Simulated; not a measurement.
# AlFH3N (SMILES [NH2][AlH][F]): functionals against CCSD(T) at one geometry

How do the functionals fare away from a minimum? The structure is a structure displaced at random from a GFN2-xTB minimum.

The runs use an electronic-structure code, Gaussian basis; single points in def2-TZVPP.

Cores are frozen in the correlated methods.

## (1) Starting geometry

SMILES `[NH2][AlH][F]`, 6 atoms, charge 0, spin multiplicity 1.

Atoms are counted from 1 here; the program's logs count them from 0.

Bond lengths: N1–Al2 1.852 Å, N1–H4 1.063 Å, N1–H5 0.940 Å, Al2–F3 1.784 Å, Al2–H6 1.583 Å. Angles: Al2–N1–H4 122.7°, Al2–N1–H5 122.7°, H4–N1–H5 114.1°, N1–Al2–F3 123.1°, N1–Al2–H6 123.2°, F3–Al2–H6 113.6°.

Geometry (Å):

```mol
AlFH3N
  3D, bonds by distance, orders not assigned

  6  5  0  0  0  0  0  0  0  0999 V2000
   -0.6409    0.2346   -0.7545 N   0  0
    0.5419   -0.2250    0.5947 Al  0  0
    1.1102   -1.8944    0.8648 F   0  0
   -1.1887    1.1457   -0.7523 H   0  0
   -0.7190   -0.2585   -1.5514 H   0  0
    1.0791    0.8097    1.6662 H   0  0
  1  2  8  0
  1  4  8  0
  1  5  8  0
  2  3  8  0
  2  6  8  0
M  END
```

## (2) CCSD(T)/def2-TZVPP

The input, run/in.yaml:

```yaml
crystal:
  periodic: [false, false, false]
  atoms:
    - {symbol: N, position_ang: [-0.640900, 0.234600, -0.754500]}
    - {symbol: Al, position_ang: [0.541900, -0.225000, 0.594700]}
    - {symbol: F, position_ang: [1.110200, -1.894400, 0.864800]}
    - {symbol: H, position_ang: [-1.188700, 1.145700, -0.752300]}
    - {symbol: H, position_ang: [-0.719000, -0.258500, -1.551400]}
    - {symbol: H, position_ang: [1.079100, 0.809700, 1.666200]}
basis:
  gaussian: {orbitals: def2-TZVPP}
correlation: {method: ccsd_t}
output: {forces: true}
```

The command line of these runs was not kept.

What it wrote (excerpt; [...] marks lines left out):

```text
Functional definition: HF
  name "HF"
  cite "Fock, Z. Phys. 61, 126 (1930) doi:10.1007/BF01340294"
  parent pbe
[...]
879 factors; integrals over basis functions are off by at most 1.2e-3 eV
[...]
mean field -10822.63426519 eV, -397.7244734007 hartree, gradient 3.1e-6 eV, S^2 0.000000; 0 other end points of the search recorded, 0 dependent functions left out
7 core orbitals not correlated: weight in the atoms' cores, before any rotation towards them, 1.000 or more for the frozen orbitals, at most 0.000 for the correlated occupied ones
reference -10822.63426519 eV, -397.7244734007 hartree; 9, 9 occupied and 130, 130 virtual orbitals, 879 factors
second order -15.06738587 eV of doubles, -0.00000000 eV of singles
cycle   1  -15.05054189 eV  change    1.7e-2 eV  update   8.6e-2
[...]
cycle  11  -15.46459780 eV  change    8.7e-6 eV  update   4.7e-6
perturbative correction -0.49128181 eV, -0.0180542736 hartree
[...]
Total energy: -10838.59014480 eV, -398.3108411610 hartree
Atom 0 at    -0.640900     0.234600    -0.754500 Å, force     0.736604     3.044621     4.683061 eV/Å
Atom 1 at     0.541900    -0.225000     0.594700 Å, force    -0.203159    -1.684662    -0.340945 eV/Å
Atom 2 at     1.110200    -1.894400     0.864800 Å, force    -0.921775     2.522954    -0.685410 eV/Å
Atom 3 at    -1.188700     1.145700    -0.752300 Å, force     1.210459    -1.911708    -0.163861 eV/Å
Atom 4 at    -0.719000    -0.258500    -1.551400 Å, force    -0.654706    -1.837019    -3.266673 eV/Å
Atom 5 at     1.079100     0.809700     1.666200 Å, force    -0.167424    -0.134186    -0.226172 eV/Å
Dipole moment:    -0.235163     0.412403    -0.278887 e Å
```

Run time: 34 s. Hardware: 4 threads, shared host; peak memory 1.6 GiB.

## (3) PBE0-D4/def2-TZVPP

run/in.yaml: that of step 2 with these lines changed.

```diff
@@ -11,3 +11,3 @@
   gaussian: {orbitals: def2-TZVPP}
-correlation: {method: ccsd_t}
-output: {forces: true}
+hamiltonian: {xc: pbe0, dispersion: d4}
+output: {forces: true, orbitals: {seedname: orbitals}}
```

The log in run was not kept; the run's report gives a total energy of -10849.810432 eV.

Wall time 0.95 s (4 threads, shared host); peak memory 0.22 GiB.

## (4) wB97M-V/def2-TZVPP

run/in.yaml: that of step 3 with these lines changed.

```diff
@@ -11,3 +11,3 @@
   gaussian: {orbitals: def2-TZVPP}
-hamiltonian: {xc: pbe0, dispersion: d4}
-output: {forces: true, orbitals: {seedname: orbitals}}
+hamiltonian: {xc: {name: wB97M-V}}
+output: {forces: true}
```

The log in run was not kept; the run's report gives a total energy of -10855.586863 eV.

Wall time 2.7 s (4 threads, shared host); peak memory 0.29 GiB.

## (5) r2SCAN-D4/def2-TZVPP

run/in.yaml: that of step 4 with these lines changed.

```diff
@@ -11,3 +11,3 @@
   gaussian: {orbitals: def2-TZVPP}
-hamiltonian: {xc: {name: wB97M-V}}
+hamiltonian: {xc: r2scan, dispersion: d4}
 output: {forces: true}
```

What it wrote (excerpt; [...] marks lines left out):

```text
Functional definition: r2SCAN
  name "r2SCAN"
  cite "Furness, Kaplan, Ning, Perdew & Sun, J. Phys. Chem. Lett. 11, 8208 (2020) doi:10.1021/acs.jpclett.0c02405"
  cite "Furness, Kaplan, Ning, Perdew & Sun, J. Phys. Chem. Lett. 11, 9248 (2020) doi:10.1021/acs.jpclett.0c03077"
  parent r2scan
[...]
757 factors; their error is unknown
[...]
mean field -10854.63104453 eV, -398.9003333535 hartree, gradient 8.7e-6 eV, S^2 0.000000; 0 other end points of the search recorded, 0 dependent functions left out
[...]
reference -10854.63105640 eV, -398.9003337897 hartree; 16, 16 occupied and 130, 130 virtual orbitals, 757 factors
Total energy: -10854.64704923 eV, -398.9009215153 hartree
Atom 0 at    -0.640900     0.234600    -0.754500 Å, force     0.777873     3.009534     4.723424 eV/Å
Atom 1 at     0.541900    -0.225000     0.594700 Å, force    -0.274695    -1.632642    -0.440065 eV/Å
Atom 2 at     1.110200    -1.894400     0.864800 Å, force    -0.906497     2.477858    -0.672802 eV/Å
Atom 3 at    -1.188700     1.145700    -0.752300 Å, force     1.205920    -1.899004    -0.161520 eV/Å
Atom 4 at    -0.719000    -0.258500    -1.551400 Å, force    -0.646158    -1.834863    -3.249475 eV/Å
Atom 5 at     1.079100     0.809700     1.666200 Å, force    -0.156443    -0.120883    -0.199562 eV/Å
Dipole moment:    -0.244433     0.410140    -0.286271 e Å
```

Run time: 1.5 s. Hardware: 4 threads, shared host; peak memory 0.16 GiB.

## (6) PBE-D4/def2-TZVPP

run/in.yaml: that of step 5 with these lines changed.

```diff
@@ -11,3 +11,3 @@
   gaussian: {orbitals: def2-TZVPP}
-hamiltonian: {xc: r2scan, dispersion: d4}
+hamiltonian: {xc: pbe, dispersion: d4}
 output: {forces: true}
```

What it wrote (excerpt; [...] marks lines left out):

```text
Functional definition: PBE
  name "PBE"
  cite "Perdew, Burke & Ernzerhof, Phys. Rev. Lett. 77, 3865 (1996) doi:10.1103/PhysRevLett.77.3865"
[... 1 set-up line as earlier in the session ...]
[...]
757 factors; their error is unknown
[...]
mean field -10849.11826102 eV, -398.6977422959 hartree, gradient 1.3e-5 eV, S^2 0.000000; 0 other end points of the search recorded, 0 dependent functions left out
[...]
reference -10849.11829980 eV, -398.6977437212 hartree; 16, 16 occupied and 130, 130 virtual orbitals, 757 factors
Total energy: -10849.18703653 eV, -398.7002697494 hartree
Atom 0 at    -0.640900     0.234600    -0.754500 Å, force     0.734610     3.022969     4.748242 eV/Å
Atom 1 at     0.541900    -0.225000     0.594700 Å, force    -0.274324    -1.418411    -0.407931 eV/Å
Atom 2 at     1.110200    -1.894400     0.864800 Å, force    -0.760389     2.068124    -0.592066 eV/Å
Atom 3 at    -1.188700     1.145700    -0.752300 Å, force     1.045132    -1.614002    -0.130553 eV/Å
Atom 4 at    -0.719000    -0.258500    -1.551400 Å, force    -0.644541    -2.041145    -3.526748 eV/Å
Atom 5 at     1.079100     0.809700     1.666200 Å, force    -0.100489    -0.017534    -0.090944 eV/Å
Dipole moment:    -0.245173     0.407566    -0.283645 e Å
```

It took 0.75 s on 4 threads, shared host; peak memory 0.14 GiB.

## (7) BLYP-D4/def2-TZVPP

run/in.yaml: that of step 6 with these lines changed.

```diff
@@ -11,3 +11,3 @@
   gaussian: {orbitals: def2-TZVPP}
-hamiltonian: {xc: pbe, dispersion: d4}
+hamiltonian: {xc: {name: BLYP}, dispersion: d4}
 output: {forces: true}
```

What it wrote (excerpt; [...] marks lines left out):

```text
Functional definition: BLYP
  name "BLYP"
  cite "Becke, Phys. Rev. A 38, 3098 (1988) doi:10.1103/PhysRevA.38.3098"
  cite "Lee, Yang & Parr, Phys. Rev. B 37, 785 (1988) doi:10.1103/PhysRevB.37.785"
[...]
757 factors; their error is unknown
[...]
mean field -10856.89082425 eV, -398.9833787262 hartree, gradient 1.2e-5 eV, S^2 0.000000; 0 other end points of the search recorded, 0 dependent functions left out
[...]
reference -10856.89112941 eV, -398.9833899409 hartree; 16, 16 occupied and 130, 130 virtual orbitals, 757 factors
Total energy: -10857.04325618 eV, -398.9889804965 hartree
Atom 0 at    -0.640900     0.234600    -0.754500 Å, force     0.727927     2.964031     4.659379 eV/Å
Atom 1 at     0.541900    -0.225000     0.594700 Å, force    -0.213420    -1.296896    -0.287588 eV/Å
Atom 2 at     1.110200    -1.894400     0.864800 Å, force    -0.738658     1.992959    -0.587557 eV/Å
Atom 3 at    -1.188700     1.145700    -0.752300 Å, force     1.016979    -1.582474    -0.146495 eV/Å
Atom 4 at    -0.719000    -0.258500    -1.551400 Å, force    -0.655423    -1.997750    -3.477873 eV/Å
Atom 5 at     1.079100     0.809700     1.666200 Å, force    -0.137404    -0.079869    -0.159866 eV/Å
Dipole moment:    -0.244030     0.406562    -0.283527 e Å
```

Wall time 0.8 s (4 threads, shared host); peak memory 0.14 GiB.

## (8) r2SCANh-D4/def2-TZVPP

run/in.yaml: that of step 7 with these lines changed.

```diff
@@ -11,3 +11,3 @@
   gaussian: {orbitals: def2-TZVPP}
-hamiltonian: {xc: {name: BLYP}, dispersion: d4}
+hamiltonian: {xc: {name: r2SCANh}, dispersion: d4}
 output: {forces: true}
```

The log in run was not kept; the run's report gives a total energy of -10854.335664 eV.

It took 1.6 s on 4 threads, shared host; peak memory 0.24 GiB.

## (9) Comparison

```tsv
method	RMS force component (eV/Å)	RMS error against CCSD(T) (eV/Å)	angle to CCSD(T) forces (°)	dipole (D)
CCSD(T)	1.858	reference	reference	2.64
PBE0-D4	1.866	0.050	1.5	2.70
wB97M-V	1.840	0.061	1.8	2.66
r2SCAN-D4	1.853	0.038	1.2	2.67
PBE-D4	1.832	0.181	5.6	2.66
BLYP-D4	1.792	0.199	5.9	2.65
r2SCANh-D4	1.864	0.053	1.6	2.69
```

Energy less the free neutral atoms in their ground states at the same level (atoms from separate runs):

Differences are taken before rounding.

```tsv
method	rung	energy less atoms (kJ/mol)	from CCSD(T) (kJ/mol)
PBE-D4	GGA	-2028.3	-74.6
BLYP-D4	GGA	-2025.2	-71.5
r2SCAN-D4	meta-GGA	-2000.3	-46.6
PBE0-D4	hybrid	-1972.0	-18.3
r2SCANh-D4	hybrid	-1980.0	-26.3
wB97M-V	range-separated hybrid	-2016.0	-62.3
Hartree-Fock	wavefunction	-1407.5	+546.1
MP2	wavefunction	-1999.5	-45.8
CCSD	wavefunction	-1924.2	+29.4
CCSD(T)	wavefunction	-1953.7	0
```

What each level took, beside its miss in the forces (shared host):

```tsv
method	time	RMS force error (eV/Å)
CCSD(T)	34 s	0
PBE0-D4	0.95 s	0.050
wB97M-V	2.7 s	0.061
r2SCAN-D4	1.5 s	0.038
PBE-D4	0.75 s	0.181
BLYP-D4	0.8 s	0.199
r2SCANh-D4	1.6 s	0.053
```

## (10) Summary of results

| quantity | value |
| --- | --- |
| energy less free atoms, CCSD(T)/def2-TZVPP | -1953.7 kJ/mol |
| RMS force component | 1.792 to 1.866 eV/Å over the methods |
| RMS force error | PBE0-D4 0.050, wB97M-V 0.061, r2SCAN-D4 0.038, PBE-D4 0.181, BLYP-D4 0.199, r2SCANh-D4 0.053 eV/Å |
| HOMO and LUMO, PBE0-D4 | -7.69 and -0.69 eV |
| T1 diagnostic | 0.013 |

Against CCSD(T) the functionals' energies less atoms differ by -74.6 to -18.3 kJ/mol, PBE-D4 by -74.6 kJ/mol. A larger basis would deepen the CCSD(T) value, while the functionals are nearly converged already, so the order here is not reliable. For forces r2SCAN-D4 does best and BLYP-D4 worst. Frozen-core CCSD(T) forces in triple zeta carry basis errors of their own, and this is one geometry, so small gaps rank nothing.
